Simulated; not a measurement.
**Al2H2 (singlet): correlated methods under varied settings at a displaced geometry (v2)**

Aim: run Al2H2 (singlet) at one geometry under a spread of methods and options, and see what each costs and gives.

Method: the settings change from run to run; program: unnamed code, Gaussian basis.

8 further runs of the same task are left out: 3 that didn't finish, 5 set aside as unsound or not needed.

### 1 What is computed

The geometry is a PBE0/def2-TZVP stationary point (not a proven minimum) with its atoms shifted at random (size 0.100 Å).

4 atoms, charge 0, spin multiplicity 1.

Atoms are counted from 1 here; the program's logs count them from 0.

Bond lengths: Al1–Al2 2.627 Å, Al1–H3 1.634 Å, Al1–H4 1.869 Å, Al2–H4 1.967 Å. Angles: Al2–Al1–H3 147.5°, Al2–Al1–H4 48.4°, H3–Al1–H4 99.9°, Al1–Al2–H4 45.2°, Al1–H4–Al2 86.4°.

### 2 MP2 on UHF/6-31G

File in.yaml:

```yaml
crystal:
  periodic: [false, false, false]
  atoms:
    - {symbol: Al, position_ang: [0.081150, 0.090316, 1.258686]}
    - {symbol: Al, position_ang: [-0.083724, -0.013099, -1.361345]}
    - {symbol: H, position_ang: [-0.007104, -0.714427, 2.677744]}
    - {symbol: H, position_ang: [0.076005, -1.352578, 0.070349]}
basis:
  gaussian: {orbitals: 6-31G}
magnetization: {spin_polarized: true, initial_magnetization: 0}
correlation: {method: mp2, electrons: outside_noble_gas}
scf: {lower_state_search: light}
```

Run with:

```
$ dft run in.yaml --threads 1 --pin off --events-out ev --progress --plain --max-ram 2393MiB
```

The log of the run:

```text
Functional definition: HF
  name "HF"
  cite "Fock, Z. Phys. 61, 126 (1930) doi:10.1007/BF01340294"
  parent pbe
  exchange = exact_x
  correlation = 0
340 factors; integrals over basis functions are off by at most 1.5e-4 eV
mean field evaluation 1: about -13193.3438 eV, gradient 5.0e0 eV
mean field evaluation 2: about -13193.3462 eV, gradient 5.0e0 eV
mean field evaluation 4: about -13193.8284 eV, gradient 4.4e-1 eV
mean field evaluation 8: about -13193.8344 eV, gradient 1.4e-3 eV
mean field evaluation 16: about -13193.8626 eV, gradient 2.3e-2 eV
mean field evaluation 32: about -13193.8381 eV, gradient 5.6e-1 eV
mean field -13193.86265112 eV, -484.8655093072 hartree, gradient 1.7e-6 eV, S^2 0.301455; 5 other end points of the search recorded, 0 dependent functions left out
10 core orbitals not correlated: weight in the atoms' cores, before any rotation towards them, 1.000 or more for the frozen orbitals, at most 0.000 for the correlated occupied ones
reference -13193.86265112 eV, -484.8655093072 hartree; 4, 4 occupied and 16, 16 virtual orbitals, 340 factors
second order -1.72733325 eV of doubles, -0.00000000 eV of singles
Total energy: -13195.58998436 eV, -484.9289876332 hartree
```

Run time: 1.8 s. Hardware: 1 thread of Intel Xeon at 2.50GHz, shared host.

From the report: ⟨S²⟩ of the determinant 0.301 (pure singlet: 0.00).

### 3 CISD/cc-pVTZ

Changes to in.yaml since step 2:

```diff
@@ -8,5 +8,3 @@
 basis:
-  gaussian: {orbitals: 6-31G}
-magnetization: {spin_polarized: true, initial_magnetization: 0}
-correlation: {method: mp2, electrons: outside_noble_gas}
-scf: {lower_state_search: light}
+  gaussian: {orbitals: cc-pVTZ}
+correlation: {active_space: {ras: {orbitals: [4, 0, 82], electrons: 8, max_holes: 2, max_particles: 2}, fixed_orbitals: true}}
```

Same command.

The log of the run:

```text
Functional definition: HF
  name "HF"
  cite "Fock, Z. Phys. 61, 126 (1930) doi:10.1007/BF01340294"
  parent pbe
  exchange = exact_x
  correlation = 0
591 factors; integrals over basis functions are off by at most 1.4e-3 eV
mean field evaluation 1: about -13195.1461 eV, gradient 9.3e0 eV
mean field evaluation 2: about -13195.1492 eV, gradient 9.3e0 eV
mean field evaluation 4: about -13195.8816 eV, gradient 9.9e-1 eV
mean field evaluation 8: about -13195.8939 eV, gradient 1.6e-3 eV
mean field -13195.89386041 eV, -484.9401548719 hartree, gradient 2.0e-6 eV, S^2 0.000000; 0 other end points of the search recorded, 0 dependent functions left out
reference -13195.89386041 eV, -484.9401548719 hartree; 14, 14 occupied and 82, 82 virtual orbitals, 591 factors
state -13200.28518131 eV, -485.1015329383 hartree
Total energy: -13200.28518131 eV, -485.1015329383 hartree
```

Run time: 17 s. Hardware: 1 thread of Intel Xeon at 2.50GHz, shared host; peak memory 0.54 GiB.

From the report: 148,093 determinants.

### 4 CASSCF(6,4)/def2-mTZVP

Changes to in.yaml since step 3:

```diff
@@ -8,3 +8,4 @@
 basis:
-  gaussian: {orbitals: cc-pVTZ}
-correlation: {active_space: {ras: {orbitals: [4, 0, 82], electrons: 8, max_holes: 2, max_particles: 2}, fixed_orbitals: true}}
+  gaussian: {orbitals: def2-mTZVP}
+correlation: {active_space: {window: {electrons: 6, orbitals: 4}}}
+output: {forces: true}
```

The command is unchanged.

The log of the run (excerpt; [...] marks lines left out):

```text
Functional definition: HF
  name "HF"
  cite "Fock, Z. Phys. 61, 126 (1930) doi:10.1007/BF01340294"
  parent pbe
[...]
458 factors; integrals over basis functions are off by at most 6.9e-4 eV
[...]
mean field -13195.33814024 eV, -484.9197325323 hartree, gradient 5.0e-6 eV, S^2 0.000000; 0 other end points of the search recorded, 0 dependent functions left out
reference -13195.33814024 eV, -484.9197325323 hartree; 14, 14 occupied and 36, 36 virtual orbitals, 458 factors
state -13195.76746280 eV, -484.9355098455 hartree
[...]
Total energy: -13195.76746280 eV, -484.9355098455 hartree
Atom 0 at     0.081150     0.090316     1.258686 Å, force    -0.060024    -0.662357     0.508908 eV/Å
Atom 1 at    -0.083724    -0.013099    -1.361345 Å, force     0.041965    -0.263201    -0.071187 eV/Å
Atom 2 at    -0.007104    -0.714427     2.677744 Å, force     0.065469     0.327887    -0.304464 eV/Å
Atom 3 at     0.076005    -1.352578     0.070349 Å, force    -0.047410     0.597671    -0.133256 eV/Å
Dipole moment:     0.027034     0.128776    -0.069514 e Å
```

Run time: 12 s. Hardware: 1 thread of Intel Xeon at 2.50GHz, shared host.

From the report: 16 determinants; active occupations 2.00, 2.00, 1.92, 0.08.

### 5 BCCD on RHF/cc-pVDZ

Changes to in.yaml since step 4:

```diff
@@ -8,4 +8,5 @@
 basis:
-  gaussian: {orbitals: def2-mTZVP}
-correlation: {active_space: {window: {electrons: 6, orbitals: 4}}}
-output: {forces: true}
+  gaussian: {orbitals: cc-pVDZ}
+magnetization: {spin_polarized: false}
+correlation: {method: bccd, electrons: outside_noble_gas}
+scf: {lower_state_search: light}
```

Same command.

The log of the run (excerpt; [...] marks lines left out):

```text
Functional definition: HF
  name "HF"
  cite "Fock, Z. Phys. 61, 126 (1930) doi:10.1007/BF01340294"
  parent pbe
[...]
448 factors; integrals over basis functions are off by at most 1.1e-3 eV
[...]
mean field -13195.43260215 eV, -484.9232039436 hartree, gradient 2.0e-6 eV, S^2 0.000000; 0 other end points of the search recorded, 0 dependent functions left out; unrestricted orbitals would lower it
[...]
10 core orbitals not correlated: weight in the atoms' cores, before any rotation towards them, 1.000 or more for the frozen orbitals, at most 0.000 for the correlated occupied ones
reference -13195.43260215 eV, -484.9232039436 hartree; 4, 4 occupied and 32, 32 virtual orbitals, 448 factors
second order -3.19385956 eV of doubles, -0.00000000 eV of singles
cycle   1  -3.89945886 eV  change   -7.1e-1 eV  update   8.7e-2
[...]
cycle  12  -4.22110202 eV  change   -9.5e-6 eV  update   9.9e-6
Total energy: -13199.65370417 eV, -485.0783265817 hartree
```

Run time: 1.7 s. Hardware: 1 thread of Intel Xeon at 2.50GHz, shared host.

From the report: correlation -4.2211 eV; largest double amplitude 0.10.

### 6 FCI/STO-3G

Changes to in.yaml since step 5:

```diff
@@ -8,5 +8,4 @@
 basis:
-  gaussian: {orbitals: cc-pVDZ}
-magnetization: {spin_polarized: false}
-correlation: {method: bccd, electrons: outside_noble_gas}
-scf: {lower_state_search: light}
+  gaussian: {orbitals: STO-3G}
+correlation: {method: fci, electrons: valence}
+output: {forces: true}
```

The command is unchanged.

The log of the run (excerpt; [...] marks lines left out):

```text
Functional definition: HF
  name "HF"
  cite "Fock, Z. Phys. 61, 126 (1930) doi:10.1007/BF01340294"
  parent pbe
[...]
326 factors; integrals over basis functions are off by at most 2.5e-8 eV
[...]
mean field -13034.38554186 eV, -479.0048336394 hartree, gradient 6.7e-7 eV, S^2 0.000000; 0 other end points of the search recorded, 0 dependent functions left out
10 core orbitals not correlated: weight in the atoms' cores, before any rotation towards them, 0.999 or more for the frozen orbitals, at most 0.000 for the correlated occupied ones
reference -13034.38554186 eV, -479.0048336394 hartree; 4, 4 occupied and 6, 6 virtual orbitals, 326 factors
state -13036.93984377 eV, -479.0987025033 hartree
[...]
Total energy: -13036.93984377 eV, -479.0987025033 hartree
Atom 0 at     0.081150     0.090316     1.258686 Å, force    -0.209020    -0.780606    -0.681989 eV/Å
Atom 1 at    -0.083724    -0.013099    -1.361345 Å, force     0.213306    -0.631004     2.378037 eV/Å
Atom 2 at    -0.007104    -0.714427     2.677744 Å, force     0.106417     0.538298    -1.288026 eV/Å
Atom 3 at     0.076005    -1.352578     0.070349 Å, force    -0.110704     0.873312    -0.408021 eV/Å
Dipole moment:    -0.004356     0.322284    -0.540480 e Å
```

Wall time 1.6 s (1 thread of Intel Xeon at 2.50GHz, shared host).

From the report: 44,100 determinants, symmetry A.

### 7 MRCISD+Q(6,6)/STO-3G

Changes to in.yaml since step 6:

```diff
@@ -9,3 +9,2 @@
   gaussian: {orbitals: STO-3G}
-correlation: {method: fci, electrons: valence}
-output: {forces: true}
+correlation: {method: fic_mrcisd_q, electrons: all, active_space: {window: {electrons: 6, orbitals: 6}}}
```

Launched as before.

The log of the run (excerpt; [...] marks lines left out):

```text
Functional definition: HF
  name "HF"
  cite "Fock, Z. Phys. 61, 126 (1930) doi:10.1007/BF01340294"
  parent pbe
[...]
210 factors; integrals over basis functions are off by at most 1.1e-4 eV
[...]
mean field -13034.38553557 eV, -479.0048334085 hartree, gradient 8.8e-7 eV, S^2 0.000000; 0 other end points of the search recorded, 0 dependent functions left out
reference -13034.38553557 eV, -479.0048334085 hartree; 14, 14 occupied and 6, 6 virtual orbitals, 210 factors
state -13035.69459958 eV, -479.0529406236 hartree
contracted CI cycle   1: correlation 0.00000000 eV, 0.0000000000 hartree, residual 9.81e0 eV
contracted CI cycle   2: correlation -1.35477593 eV, -0.0497870971 hartree, residual 2.95e0 eV
contracted CI cycle   3: correlation -1.50385296 eV, -0.0552655768 hartree, residual 8.63e-1 eV
[...]
state -13035.43609126 eV, -479.0434406177 hartree
contracted CI cycle   1: correlation 0.00000000 eV, 0.0000000000 hartree, residual 1.05e1 eV
contracted CI cycle   2: correlation -1.61372812 eV, -0.0593034146 hartree, residual 2.99e0 eV
contracted CI cycle   3: correlation -1.75944513 eV, -0.0646584159 hartree, residual 6.70e-1 eV
contracted CI cycle   4: correlation -1.76773702 eV, -0.0649631372 hartree, residual 1.82e-1 eV
contracted CI cycle   5: correlation -1.76850899 eV, -0.0649915065 hartree, residual 6.72e-2 eV
contracted CI cycle   6: correlation -1.76860136 eV, -0.0649949012 hartree, residual 2.01e-2 eV
contracted CI cycle   7: correlation -1.76860890 eV, -0.0649951782 hartree, residual 6.05e-3 eV
contracted CI cycle   8: correlation -1.76860952 eV, -0.0649952009 hartree, residual 1.68e-3 eV
state -13035.43609126 eV, -479.0434406177 hartree; corrected -13037.29838109 eV, -479.1118785067 hartree
state -13035.69459958 eV, -479.0529406236 hartree; corrected -13037.30158229 eV, -479.1119961487 hartree
Total energy: -13037.30158229 eV, -479.1119961487 hartree
```

Run time: 4.6 s. Hardware: 1 thread of Intel Xeon at 2.50GHz, shared host.

From the report: 400 determinants; active occupations 1.98, 1.96, 1.94, 0.06, 0.04, 0.03.

### 8 The runs in one table

```csv
level,correlated,functions,energy (eV),time
MP2 on UHF/6-31G,outside noble gas,30,-13195.5900,1.8 s
CISD/cc-pVTZ,outside noble gas,96,-13200.2852,17 s
"CASSCF(6,4)/def2-mTZVP",,50,-13195.7675,12 s
BCCD on RHF/cc-pVDZ,outside noble gas,46,-13199.6537,1.7 s
FCI/STO-3G,valence,20,-13036.9398,1.6 s
"MRCISD+Q(6,6)/STO-3G",all,20,-13037.3016,4.6 s
```

### 9 What came out

| quantity | value |
| --- | --- |
| runs | 6 |
| quickest | FCI/STO-3G, 1.6 s |
| slowest | CISD/cc-pVTZ, 17 s |

**Reading.** Total energies in different bases, with other cores or another treatment of relativity can't be set against each other. CISD/cc-pVTZ took 11 times as long as FCI/STO-3G; the jobs differ in more than the method.
